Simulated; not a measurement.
# NH (imidogen): UPBE-QIDH/aug-cc-pVTZ

What is the vertical ionisation energy of NH (imidogen) at UPBE-QIDH/aug-cc-pVTZ? 

Program for the calculation: unnamed code.

**Experimental background.**

Q: What is the bond length?
A: The isotope-independent Born–Oppenheimer equilibrium distance is 103.606721 ± 0.000013 pm, derived from a Dunham analysis of rotational and ro-vibrational data for NH, ¹⁵NH, ND and ¹⁵ND [1].

Q: What are the rotational constants of ¹⁵ND?
A: Millimetre and submillimetre-wave spectroscopy of a discharge in ¹⁵N₂, D₂ and argon, in a cell cooled by liquid nitrogen, gives B₀ = 261083.4809 ± 0.0096 MHz and B₁ = 253597.797 ± 0.024 MHz, with 1σ statistical errors [1]. Zero-point motion places B₀ about 1.4 % below the equilibrium constant, as half the step from B₀ to B₁ shows.

Q: How large is the spin-spin splitting?
A: For ¹⁵ND in v = 0, the same spectra give the electron spin-spin parameter λ₀ = 27544.852 ± 0.022 MHz [1]; the zero-field splitting D is 2λ.

Q: What are the hyperfine constants?
A: In v = 0 of ¹⁵ND, the Fermi contact constants b_F are −26.519 ± 0.020 MHz for ¹⁵N and −10.062 ± 0.021 MHz for D, and the dipolar constants c are 95.154 ± 0.056 MHz and 14.236 ± 0.078 MHz [1]. The deuterium quadrupole coupling eQq is 0.271 ± 0.093 MHz [1], so its 1σ error is about a third of the value.

Q: Where does NH emit?
A: A peak at 336.0 nm in the optical emission of an Ar/H₂/N₂ hollow cathode discharge is attributed, with reference to earlier work, to the A ³Π–X ³Σ⁻ band [2]. It is the position of an emission band, not a vertical excitation energy.

Sources

[1] "The rotational spectrum of $^{15}$ND. Isotopic-independent Dunham-type analysis of the imidogen radical" (2018, arXiv:1811.02370)
[2] "Generation of Ammonia in a Pulsed Hollow Cathode Discharge Operated in an Ar/H2/N2 Gas Mixture Detected by Fourier Transform Infrared" (2024, doi:10.1021/acssuschemeng.4c08054)

The runs below aren't set against these values.

## (1) The system as given

NH: 2 atoms, total charge 0, spin state triplet. SMILES: `[NH]`. Geometry: the measured bond length.

Bond lengths: N1–H2 1.036 Å.

## (2) A single-point energy at UPBE-QIDH/aug-cc-pVTZ

The input, run.yaml:

```yaml
crystal:
  periodic: [false, false, false]
  atoms:
    - {symbol: N, position_ang: [0.000000, 0.000000, 0.000000]}
    - {symbol: H, position_ang: [0.000000, 0.000000, 1.036210]}
basis:
  gaussian:
    orbitals: aug-cc-pVTZ
total_charge: 0
magnetization:
  spin_polarized: true
  initial_magnetization: 2
hamiltonian:
  xc: {name: PBE-QIDH}
correlation:
  frozen_orbitals: {H: 0, "N": 1}
accuracy: high
output: {orbitals: {seedname: orbitals}}
```

Run with:

```
dft run run.yaml --threads 1 --pin off --max-ram 3480MiB --events-out events.jsonl --progress --plain --runs-dir runs
```

Log:

```text
Warning: RAYON_NUM_THREADS=1 ignored (pool sized by the plan → 1); use --threads N
Functional definition: PBE-QIDH
  name "PBE-QIDH"
  parameter a = 3^(-1/3)
  parameter c = 1/3
  exchange = (1 - a)*pbe_x + a*exact_x
  correlation = (1 - c)*pbe_c + c*(mp2_os + mp2_ss)
897 factors; integrals over basis functions are off by at most 3.1e-9 eV
mean field evaluation 1: about -1499.5497 eV, gradient 9.2e0 eV
mean field evaluation 2: about -1499.5496 eV, gradient 9.2e0 eV
mean field evaluation 4: about -1499.8949 eV, gradient 1.0e0 eV
mean field evaluation 8: about -1499.9006 eV, gradient 1.1e-2 eV
mean field evaluation 16: about -1499.9006 eV, gradient 2.9e-6 eV
mean field -1499.90056401 eV, -55.1203290583 hartree, gradient 6.9e-8 eV, S^2 2.010536; 0 other end points of the search recorded, 0 dependent functions left out
1 core orbitals not correlated: weight in the atoms' cores, before any rotation towards them, 1.000 or more for the frozen orbitals, at most 0.000 for the correlated occupied ones
reference -1499.90056533 eV, -55.1203291067 hartree; 4, 2 occupied and 64, 66 virtual orbitals, 897 factors
second order -4.24319821 eV of doubles, -0.00000000 eV of singles
Total energy: -1501.31496473 eV, -55.1723073261 hartree
```

Run time: 1.9 s. Hardware: 1 thread of Arm Neoverse V1, shared host; peak memory 0.13 GiB.

## (3) The doublet cation

The input, run.yaml:

```yaml
crystal:
  periodic: [false, false, false]
  atoms:
    - symbol: N
      position_ang: [0.000000, 0.000000, 0.000000]
    - symbol: H
      position_ang: [0.000000, 0.000000, 1.036210]
basis:
  gaussian:
    orbitals: aug-cc-pVTZ
accuracy: high
total_charge: 1
correlation:
  frozen_orbitals: {H: 0, "N": 1}
magnetization:
  spin_polarized: true
  initial_magnetization: 1
output: {orbitals: {seedname: orbitals}}
hamiltonian:
  xc: {name: PBE-QIDH}
```

Run with:

```
dft run run.yaml --threads 1 --pin off --max-ram 3480MiB --events-out events.jsonl --progress --plain --runs-dir runs
```

Log (excerpt; [...] marks lines left out):

```text
Warning: RAYON_NUM_THREADS=1 ignored (pool sized by the plan → 1); use --threads N
[... 2 set-up lines as earlier in the session ...]
[...]
897 factors; integrals over basis functions are off by at most 3.1e-9 eV
[...]
mean field -1486.63382380 eV, -54.6327853481 hartree, gradient 1.5e-8 eV, S^2 1.177262; 2 other end points of the search recorded, 0 dependent functions left out
1 core orbitals not correlated: weight in the atoms' cores, before any rotation towards them, 1.000 or more for the frozen orbitals, at most 0.000 for the correlated occupied ones
reference -1486.63382430 eV, -54.6327853662 hartree; 3, 2 occupied and 65, 66 virtual orbitals, 897 factors
second order -3.08456310 eV of doubles, -0.00000000 eV of singles
Total energy: -1487.66201200 eV, -54.6705705673 hartree
```

It took 3.3 s on 1 thread of Arm Neoverse V1, shared host; peak memory 0.13 GiB.

## (4) Results

Level: UPBE-QIDH/aug-cc-pVTZ, 1 core orbital frozen.

| quantity | value |
| --- | --- |
| triplet NH: total energy | -55.17231 Eh |
| triplet NH: HOMO energy (SCF part's orbitals) (highest over α and β) | -12.62 eV |
| triplet NH: LUMO energy (SCF part's orbitals) (lowest over α and β) | 0.33 eV |
| triplet NH: ⟨S²⟩ | 2.011 |
| doublet cation: total energy | -54.67057 Eh |
| doublet cation: HOMO energy (SCF part's orbitals) (highest over α and β) | -25.89 eV |
| doublet cation: LUMO energy (SCF part's orbitals) (lowest over α and β) | -13.34 eV |
| doublet cation: ⟨S²⟩ | 1.177 |
| vertical ionisation energy (to the doublet cation) | 13.653 eV |

What this shows: The vertical ionisation energy comes to 13.65 eV (315 kcal/mol). ⟨S²⟩ (doublet cation) is 1.18 where a pure doublet has 0.75: the reference is spin-contaminated.
